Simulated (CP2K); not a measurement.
**UPBE/DZVP-MOLOPT-SR-GTH (core potential) run of NO2 (nitrogen dioxide)**

What is the energy change on altering one bond length of NO2 (nitrogen dioxide) at UPBE/DZVP-MOLOPT-SR-GTH (core potential)? 

The calculation is run with CP2K 2026.2.

4 further runs of the same task are left out: 2 that didn't finish, 2 set aside as unsound or not needed.

**Experimental background.**

NIST CCCBDB quotes, for the gas: dipole moment 0.32 D.

The results are compared with them further down.

## Step 1: The structure to begin with

NO2: 3 atoms, total charge 0, spin state doublet. As SMILES, `[O]N=O`. The coordinates come from a PBE0-D4/def2-TZVP relaxation.

Bond lengths: O1–N2 1.183 Å, N2–O3 1.183 Å. Angles: O1–N2–O3 134.8°.

## Step 2: A single-point energy at UPBE/DZVP-MOLOPT-SR-GTH (core potential)

File qs.inp:

```
&GLOBAL
    PROJECT qs
    RUN_TYPE ENERGY
    PRINT_LEVEL MEDIUM
&END GLOBAL

&FORCE_EVAL
    METHOD Quickstep
    &DFT
        BASIS_SET_FILE_NAME BASIS_MOLOPT
        POTENTIAL_FILE_NAME GTH_POTENTIALS
        MULTIPLICITY 2
        UKS T
        &QS
            METHOD GPW
            EPS_DEFAULT 1.0E-10
        &END QS
        &MGRID
            CUTOFF 400
            REL_CUTOFF 50
            NGRIDS 4
        &END MGRID
        ! no periodic images
        &POISSON
            PERIODIC NONE
            POISSON_SOLVER MULTIPOLE
        &END POISSON
        ! SCF settings
        &SCF
            SCF_GUESS ATOMIC
            EPS_SCF 1.0E-06
            MAX_SCF 30
            &OT
                MINIMIZER DIIS
                PRECONDITIONER FULL_SINGLE_INVERSE
            &END OT
            &OUTER_SCF
                EPS_SCF 1.0E-06
                MAX_SCF 10
            &END OUTER_SCF
        &END SCF
        &XC
            &XC_FUNCTIONAL PBE
            &END XC_FUNCTIONAL
        &END XC
        ! extra output
        &PRINT
            &MOMENTS
                PERIODIC F
                REFERENCE COM
                MAX_MOMENT 1
            &END MOMENTS
            &MO_CUBES
                NLUMO 3
                NHOMO -1
                WRITE_CUBE F
            &END MO_CUBES
            &HIRSHFELD OFF
            &END HIRSHFELD
        &END PRINT
    &END DFT
    ! structure
    &SUBSYS
        &CELL
            ABC 7.5 9.2 7.3
            PERIODIC NONE
        &END CELL
        &COORD
            UNIT bohr
            O      0.3963890    -2.0450427     0.0011716
            N     -0.5016656    -0.0172154    -0.2756921
            O      0.1052388     2.0622581     0.2745205
        &END COORD
        &TOPOLOGY
            &CENTER_COORDINATES
            &END CENTER_COORDINATES
        &END TOPOLOGY
        &KIND O
            BASIS_SET DZVP-MOLOPT-SR-GTH-q6
            POTENTIAL GTH-PBE-q6
        &END KIND
        &KIND N
            BASIS_SET DZVP-MOLOPT-SR-GTH-q5
            POTENTIAL GTH-PBE-q5
        &END KIND
    &END SUBSYS
&END FORCE_EVAL
```

Run with:

```bash
$ OMP_NUM_THREADS=1 cp2k.psmp -i qs.inp > qs.out 2>&1
```

Output, cut to the lines that bear on the results:

```text
CP2K| version string:                                       CP2K version 2026.2
[...]
 GLOBAL| Method name                                                        CP2K
[...]
 GLOBAL| Run type                                                         ENERGY
[...]
 DFT| Spin unrestricted (spin-polarized) Kohn-Sham calculation               UKS
 DFT| Multiplicity                                                             2
[...]
 DFT| Charge                                                                   0
[...]
 FUNCTIONAL| PBE:
 QS| Method:                                                                 GPW
[...]
 QS| Density cutoff [a.u.]:                                                200.0
[...]
 QS| Relative density cutoff [a.u.]:                                        25.0
[...]
                             - Atoms:                                          3
[...]
                             - Spherical basis functions:                     39
[...]
 Number of electrons:                                                          9
[...]
     1 OT DIIS     0.80E-01    1.2     0.10384701       -40.4376665142 -4.04E+01
[...]
    15 OT DIIS     0.80E-01    1.2     0.00000076       -41.8773243930 -5.75E-10
  *** SCF run converged in    15 steps ***
[...]
  Overlap energy of the core charge distribution:               0.00000006527780
  Self energy of the core charge distribution:               -107.90303299774314
  Core Hamiltonian energy:                                     30.81200960348422
  Hartree energy:                                              44.63542288674736
  Exchange-correlation energy:                                 -9.42172395073288
  Total energy:                                               -41.87732439296663
[...]
                     Mulliken Population Analysis
 #  Atom  Element  Kind  Atomic population (alpha,beta) Net charge  Spin moment
       1     O        1         3.128509     2.866762     0.004729     0.261748
       2     N        2         2.743004     2.266363    -0.009367     0.476641
       3     O        1         3.128487     2.866875     0.004638     0.261612
 # Total charge and spin        9.000000     8.000000     0.000000     1.000000
[...]
  Dipole moment [Debye]
    X= -0.2089201E+00 Y= -0.7206032E-02 Z= -0.1151322E+00  Total=      0.2386524
[...]
 HOMO - LUMO gap [eV] :    3.664127
 ENERGY| Total FORCE_EVAL ( QS ) energy [hartree]            -41.877324392966628
[...]
```

It took 59 s on 1 thread of Arm Neoverse V1, shared host; peak memory 0.61 GiB.

## Step 3: The distorted shape at the same level

File mol.inp:

```
&GLOBAL
    PROJECT mol
    RUN_TYPE ENERGY
    PRINT_LEVEL MEDIUM
&END GLOBAL
&FORCE_EVAL
    METHOD QUICKSTEP
    &DFT
        BASIS_SET_FILE_NAME BASIS_MOLOPT
        POTENTIAL_FILE_NAME GTH_POTENTIALS
        MULTIPLICITY 2
        LSD T
        &QS
            METHOD GPW
            EPS_DEFAULT 1.0E-10
        &END QS
        &MGRID
            CUTOFF 400
            REL_CUTOFF 50
            NGRIDS 4
        &END MGRID
        &POISSON
            PERIODIC NONE
            POISSON_SOLVER MULTIPOLE
        &END POISSON
        &SCF
            SCF_GUESS ATOMIC
            EPS_SCF 1.0E-06
            MAX_SCF 30
            &OT
                MINIMIZER CG
                PRECONDITIONER FULL_ALL
            &END OT
            &OUTER_SCF
                EPS_SCF 1.0E-06
                MAX_SCF 5
            &END OUTER_SCF
        &END SCF
        &XC
            &XC_FUNCTIONAL PBE
            &END XC_FUNCTIONAL
        &END XC
        &PRINT
            &MOMENTS
                PERIODIC F
                REFERENCE COM
                MAX_MOMENT 1
            &END MOMENTS
            &MO_CUBES
                NLUMO 1
                NHOMO -1
                WRITE_CUBE F
            &END MO_CUBES
            &HIRSHFELD OFF
            &END HIRSHFELD
        &END PRINT
    &END DFT
    &SUBSYS
        &CELL
            ABC 7.5 9.5 7.4
            PERIODIC NONE
        &END CELL
        &COORD
            SCALED T
            O    0.53168200   0.36823247   0.49422432
            N    0.46831800   0.48118826   0.47442568
            O    0.52398453   0.63176753   0.52557432
        &END COORD
        &KIND O
            BASIS_SET DZVP-MOLOPT-SR-GTH-q6
            POTENTIAL GTH-PBE-q6
        &END KIND
        &KIND N
            BASIS_SET DZVP-MOLOPT-SR-GTH-q5
            POTENTIAL GTH-PBE-q5
        &END KIND
    &END SUBSYS
&END FORCE_EVAL
```

Run with:

```bash
$ OMP_NUM_THREADS=1 cp2k.psmp -i mol.inp -o mol.out
```

Output, cut to the lines that bear on the results:

```text
CP2K| version string:                                       CP2K version 2026.2
[...]
 GLOBAL| Method name                                                        CP2K
[...]
 GLOBAL| Run type                                                         ENERGY
[...]
 DFT| Spin unrestricted (spin-polarized) Kohn-Sham calculation               UKS
 DFT| Multiplicity                                                             2
[...]
 DFT| Charge                                                                   0
[...]
 FUNCTIONAL| PBE:
 QS| Method:                                                                 GPW
[...]
 QS| Density cutoff [a.u.]:                                                200.0
[...]
 QS| Relative density cutoff [a.u.]:                                        25.0
[...]
                             - Atoms:                                          3
[...]
                             - Spherical basis functions:                     39
[...]
 Number of electrons:                                                          9
[...]
     1 OT CG       0.15E+00    1.1     0.12335622       -40.5119025583 -4.05E+01
[...]
     6 OT CG       0.45E+00    1.1     0.00000041       -41.8296999062 -4.76E-10
  *** SCF run converged in     6 steps ***
[...]
  Overlap energy of the core charge distribution:               0.00000003264131
  Self energy of the core charge distribution:               -107.90303299774314
  Core Hamiltonian energy:                                     30.06428455588183
  Hartree energy:                                              45.21777553484710
  Exchange-correlation energy:                                 -9.20872703178884
  Total energy:                                               -41.82969990616174
[...]
                     Mulliken Population Analysis
 #  Atom  Element  Kind  Atomic population (alpha,beta) Net charge  Spin moment
       1     O        1         3.009880     2.875118     0.115002     0.134762
       2     N        2         2.592545     2.345197     0.062258     0.247347
       3     O        1         3.397575     2.779684    -0.177260     0.617891
 # Total charge and spin        9.000000     8.000000    -0.000000     1.000000
[...]
  Dipole moment [Debye]
    X= -0.2125885E-01 Y= -0.1200440E+01 Z= -0.1393352E+00  Total=      1.2086867
[...]
 HOMO - LUMO gap [eV] :    2.132492
 ENERGY| Total FORCE_EVAL ( QS ) energy [hartree]            -41.829699906161743
[...]
```

Wall time 68 s (1 thread of Arm Neoverse V1, shared host); peak memory 0.61 GiB.

## Step 4: Outcome

Level: UPBE/DZVP-MOLOPT-SR-GTH (core potential).

| quantity | value |
| --- | --- |
| first shape: total energy | -41.87732 Eh |
| first shape: dipole moment | 0.24 D |
| first shape: HOMO energy (highest over α and β) | -6.25 eV |
| first shape: LUMO energy (lowest over α and β) | -4.61 eV |
| first shape: ⟨S²⟩ | 0.752 |
| distorted shape: total energy | -41.82970 Eh |
| distorted shape: dipole moment | 1.21 D |
| distorted shape: HOMO energy (highest over α and β) | -7.51 eV |
| distorted shape: LUMO energy (lowest over α and β) | -5.63 eV |
| distorted shape: ⟨S²⟩ | 0.759 |
| energy change with the N2–O3 bond stretched from 1.183 to 1.538 Å | 1.296 eV |

With the N2–O3 bond stretched from 1.183 to 1.538 Å the energy rises by 1.30 eV (30 kcal/mol). The first shape isn't relaxed at this level, so the change isn't measured from a minimum. Experiment gives 0.32 D for the dipole moment (NIST CCCBDB), so the computed value is 0.08 D (25 %) too low.
